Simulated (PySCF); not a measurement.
# B2PLYP/STO-3G run of SiH3O− (SMILES [O-][SiH3])

Aim: the vertical ionisation energy of SiH3O− at B2PLYP/STO-3G, from 2 runs. 

The results are computed with PySCF 2.14.0.

11 further runs of the same task are left out: 2 that didn't finish, 9 set aside as unsound or not needed.

## 1. The structure to begin with

The species is SiH3O− (5 atoms), meant as a singlet with charge -1. SMILES: `[O-][SiH3]`. The coordinates come from a GFN2-xTB relaxation.

Bond lengths: O1–Si2 1.535 Å, Si2–H3 1.516 Å, Si2–H4 1.516 Å, Si2–H5 1.516 Å. Angles: O1–Si2–H3 116.1°, O1–Si2–H4 116.1°, O1–Si2–H5 116.1°, H3–Si2–H4 102.1°, H3–Si2–H5 102.1°, H4–Si2–H5 102.1°.

## 2. A single-point energy at B2PLYP/STO-3G

File job.py:

```python
from pyscf import gto, dft, mp

system = gto.M(
    atom=[
    ('O', (-1.444170, 0.271390, 0.700100)),
    ('Si', (-0.082700, 0.015600, 0.039800)),
    ('H', (-0.104440, -0.247420, -1.452600)),
    ('H', (0.697830, -1.174610, 0.561420)),
    ('H', (0.933480, 1.135040, 0.151280)),
],
    max_memory=1860,
    basis='sto-3g',
    verbose=4,
    charge=-1,
)

ks = dft.RKS(system)
ks.xc = '0.53*HF + 0.47*B88, 0.73*LYP'
ks.grids.level = 5
ks.conv_tol = 1e-10
ks.kernel()
if not ks.converged:
    ks = ks.newton().run(ks.mo_coeff, ks.mo_occ)

pt = mp.MP2(ks, frozen=6).run()
e_final = ks.e_tot + 0.27 * pt.e_corr
print('PT2 part  %.8f' % (0.27 * pt.e_corr))
print('E(%s) = %.9f' % ('B2PLYP', e_final))
```

Command:

```
$ OMP_NUM_THREADS=1 python job.py
```

The program printed:

```text
PySCF version 2.14.0

[INPUT] num. atoms = 5
[INPUT] num. electrons = 26
[INPUT] charge = -1
[INPUT] spin (= nelec alpha-beta = 2S) = 0
[INPUT] symmetry False subgroup None
[INPUT] Mole.unit = angstrom
[INPUT] Symbol           X                Y                Z      unit          X                Y                Z       unit  Magmom
[INPUT]  1 O     -1.444170000000   0.271390000000   0.700100000000 AA   -2.729085777313   0.512852772946   1.322997259808 Bohr   0.0
[INPUT]  2 Si    -0.082700000000   0.015600000000   0.039800000000 AA   -0.156280350502   0.029479727543   0.075211099758 Bohr   0.0
[INPUT]  3 H     -0.104440000000  -0.247420000000  -1.452600000000 AA   -0.197362996450  -0.467556037740  -2.745016168543 Bohr   0.0
[INPUT]  4 H      0.697830000000  -1.174610000000   0.561420000000 AA    1.318707581505  -2.219691203175   1.060930040853 Bohr   0.0
[INPUT]  5 H      0.933480000000   1.135040000000   0.151280000000 AA    1.764021542759   2.144914740426   0.285877768124 Bohr   0.0

nuclear repulsion = 58.8634692389451
number of shells = 11
number of NR pGTOs = 51
number of NR cGTOs = 17
basis = sto-3g
ecp = {}

******** <class 'pyscf.dft.rks.RKS'> ********
method = RKS
initial guess = minao
damping factor = 0
level_shift factor = 0
DIIS = <class 'pyscf.scf.diis.CDIIS'>
diis_start_cycle = 1
diis_space = 8
diis_damp = 0
SCF conv_tol = 1e-10
SCF conv_tol_grad = None
SCF max_cycles = 50
direct_scf = True
direct_scf_tol = 1e-13
XC library pyscf.dft.libxc version 7.0.0
    S. Lehtola, C. Steigemann, M. J.T. Oliveira, and M. A.L. Marques.,  SoftwareX 7, 1–5 (2018)
XC functionals = 0.53*HF + 0.47*B88, 0.73*LYP
    A. D. Becke.,  Phys. Rev. A 38, 3098 (1988)
    C. Lee, W. Yang, and R. G. Parr.,  Phys. Rev. B 37, 785 (1988)
    B. Miehlich, A. Savin, H. Stoll, and H. Preuss.,  Chem. Phys. Lett. 157, 200 (1989)
radial grids:
    Treutler-Ahlrichs [JCP 102, 346 (1995); DOI:10.1063/1.469408] (M4) radial grids

becke partition: Becke, JCP 88, 2547 (1988); DOI:10.1063/1.454033
pruning grids: <function nwchem_prune>
grids dens level: 5
symmetrized grids: False
atomic radii adjust function: <function treutler_atomic_radii_adjust>
small_rho_cutoff = 0
Set gradient conv threshold to 1e-05
Initial guess from minao.
tot grids = 157152
init E= -361.491687640902
  HOMO = -0.309280456917925  LUMO = 0.231876287076312  gap/eV = 14.72563
cycle= 1 E= -361.399285969339  delta_E= 0.0924  |g|= 0.624  |ddm|= 2.49
  HOMO = 0.420700548418112  LUMO = 0.633480696591216  gap/eV = 5.79004
cycle= 2 E= -361.0072312684  delta_E= 0.392  |g|= 1.47  |ddm|= 3.26
  HOMO = 0.238408418792093  LUMO = 0.683657380921208  gap/eV = 12.11584
cycle= 3 E= -361.594583029983  delta_E= -0.587  |g|= 0.0801  |ddm|= 1.94
  HOMO = 0.183341435808992  LUMO = 0.689999319548414  gap/eV = 13.78686
cycle= 4 E= -361.59753430616  delta_E= -0.00295  |g|= 0.0118  |ddm|= 0.188
  HOMO = 0.188602480871573  LUMO = 0.690349379210208  gap/eV = 13.65323
cycle= 5 E= -361.597613390079  delta_E= -7.91e-05  |g|= 0.00146  |ddm|= 0.0356
  HOMO = 0.188851651034304  LUMO = 0.690177217188113  gap/eV = 13.64176
cycle= 6 E= -361.597614410895  delta_E= -1.02e-06  |g|= 0.00015  |ddm|= 0.00428
  HOMO = 0.188838211407249  LUMO = 0.690196825136417  gap/eV = 13.64266
cycle= 7 E= -361.597614420971  delta_E= -1.01e-08  |g|= 2.15e-05  |ddm|= 0.000307
  HOMO = 0.188832932569576  LUMO = 0.690196645968692  gap/eV = 13.64280
cycle= 8 E= -361.597614421255  delta_E= -2.84e-10  |g|= 1.4e-06  |ddm|= 7.75e-05
  HOMO = 0.18883259653192  LUMO = 0.690196575124208  gap/eV = 13.64281
cycle= 9 E= -361.597614421256  delta_E= -1.71e-12  |g|= 9.94e-08  |ddm|= 5.98e-06
  HOMO = 0.188832543520666  LUMO = 0.690196563366692  gap/eV = 13.64281
Extra cycle  E= -361.597614421257  delta_E= -4.55e-13  |g|= 3.07e-08  |ddm|= 2.99e-07
converged SCF energy = -361.597614421257

******** <class 'pyscf.mp.mp2.RMP2'> ********
nocc = 7, nmo = 11
frozen orbitals 6
E(RMP2) = -361.717550484672  E_corr = -0.119936063415246
E(SCS-RMP2) = -361.722345358628  E_corr = -0.124730937370676
E_corr(same-spin) = -0.0221450062241769
E_corr(oppo-spin) = -0.0977910571910694
PT2 part  -0.03238274
E(B2PLYP) = -361.629997158
```

Wall time 2.6 s (1 thread of Arm Neoverse V1, shared host); peak memory 0.19 GiB.

## 3. Doublet neutral SiH3O, same level

File calc.py:

```python
from pyscf import gto, dft, mp

system = gto.Mole()
system.atom = '''
O     -2.729086     0.512853     1.322997
Si    -0.156280     0.029480     0.075211
H     -0.197363    -0.467556    -2.745016
H      1.318708    -2.219691     1.060930
H      1.764022     2.144915     0.285878
'''
system.max_memory = 1860
system.verbose = 4
system.spin = 1
system.basis = 'sto-3g'
system.unit = 'bohr'
system.build()

mf = dft.UKS(system, xc='0.53*HF + 0.47*B88, 0.73*LYP')
mf.conv_tol = 1e-10
mf.grids.level = 5
mf.kernel()
if not mf.converged:
    mf = mf.newton().run(mf.mo_coeff, mf.mo_occ)

pt = mp.MP2(mf, frozen=6).run()
etot = mf.e_tot + 0.27 * pt.e_corr
print('PT2 part  %.8f' % (0.27 * pt.e_corr))
print(f'total energy: {etot:.8f} hartree')
```

Command:

```
$ OMP_NUM_THREADS=1 python calc.py
```

The program printed:

```text
PySCF version 2.14.0

[INPUT] num. atoms = 5
[INPUT] num. electrons = 25
[INPUT] charge = 0
[INPUT] spin (= nelec alpha-beta = 2S) = 1
[INPUT] symmetry False subgroup None
[INPUT] Mole.unit = bohr
[INPUT] Symbol           X                Y                Z      unit          X                Y                Z       unit  Magmom
[INPUT]  1 O     -1.444170117841   0.271390120152   0.700099862516 AA   -2.729086000000   0.512853000000   1.322997000000 Bohr   0.0
[INPUT]  2 Si    -0.082699814523   0.015600144178   0.039799947211 AA   -0.156280000000   0.029480000000   0.075211000000 Bohr   0.0
[INPUT]  3 H     -0.104440001879  -0.247419980029  -1.452599910811 AA   -0.197363000000  -0.467556000000  -2.745016000000 Bohr   0.0
[INPUT]  4 H      0.697830221458  -1.174609892484   0.561419978381 AA    1.318708000000  -2.219691000000   1.060930000000 Bohr   0.0
[INPUT]  5 H      0.933480241962   1.135040137360   0.151280122703 AA    1.764022000000   2.144915000000   0.285878000000 Bohr   0.0

nuclear repulsion = 58.8634632212757
number of shells = 11
number of NR pGTOs = 51
number of NR cGTOs = 17
basis = sto-3g
ecp = {}

[... 35 lines left out ...]
WARN: beta  nocc = 12  HOMO -0.309387917600325 >= LUMO -0.309280448263146
[... 54 lines left out ...]
converged SCF energy = -361.741505091363  <S^2> = 0.75432084  2S+1 = 2.0043162
[... 1 line left out ...]
******** <class 'pyscf.mp.ump2.UMP2'> ********
nocc = (np.int64(7), np.int64(6)), nmo = (11, 11)
frozen orbitals 6
E(UMP2) = -361.817857814923  E_corr = -0.0763527235603227
E(SCS-UMP2) = -361.826755492595  E_corr = -0.0852504012323901
E_corr(same-spin) = -0.00735330812307367
E_corr(oppo-spin) = -0.0689994154372491
PT2 part  -0.02061524
total energy: -361.76212033 hartree
```

Wall time 4.8 s (1 thread of Arm Neoverse V1, shared host); peak memory 0.2 GiB.

## 4. Results

At B2PLYP/STO-3G, 6 core orbitals frozen:

| quantity | value |
| --- | --- |
| singlet SiH3O−: total energy | -361.63000 Eh |
| singlet SiH3O−: HOMO energy (SCF part's orbitals) | 5.14 eV |
| singlet SiH3O−: LUMO energy (SCF part's orbitals) | 18.78 eV |
| singlet SiH3O−: HOMO–LUMO gap (to an unbound level, set by the basis) | 13.64 eV |
| doublet neutral SiH3O: total energy | -361.76212 Eh |
| doublet neutral SiH3O: dipole moment (SCF part) | 0.40 D |
| doublet neutral SiH3O: HOMO energy (SCF part's orbitals) (highest over α and β) | -6.39 eV |
| doublet neutral SiH3O: LUMO energy (SCF part's orbitals) (lowest over α and β) | 2.49 eV |
| doublet neutral SiH3O: ⟨S²⟩ | 0.754 |
| vertical detachment energy (to the doublet neutral) | -3.595 eV |

In words: The species is unbound against losing an electron at this level, by 3.60 eV (−347 kJ/mol); missing correlation or diffuse functions can give that sign where the real anion is bound. In a minimal basis such a difference can be off by several eV, whatever the method. The HOMO (singlet SiH3O−) lies at positive energy, 5.14 eV; only total energies tell whether the electron is bound. Mulliken charges (doublet neutral SiH3O) run from -0.31 on O1 to +0.74 on Si2.
